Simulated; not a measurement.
According to PBE (plane waves, PAW), Eu in the bcc (W type) structure (Im-3m) relaxes to a = 4.384 Å.

Electronic character: metallic (no gap). The magnetic state found is ferromagnetic. The net moment is 7.26 μB per atom.

The bulk modulus is 13.9 GPa. The relaxed-ion elastic constants in GPa are C11 = 15.1, C12 = 13.3, C44 = 16.5.

Measured, for comparison: B₀ (GPa) 10.9 [room temperature; as given in arXiv:1012.3782] against 13.9. The calculation is for a static lattice.

The cell was relaxed with PBE under the symmetry of its start. Spin order of the final state: ferromagnetic, chosen from 3 collinear starts compared on coarse meshes (ties went to the first, and starts can fall back to one state), not a proven ground state. Textbook magnetic order: helical. Caveat: open 4f shells can settle in a state that is not the lowest. No Hubbard U is applied. As this level gives no gap, shear constants depend on the k-mesh and smearing (Fermi–Dirac, 0.1 eV here). Spin–orbit coupling is left out wherever it is not named.

Potentials: the later of the program's two PAW sets.
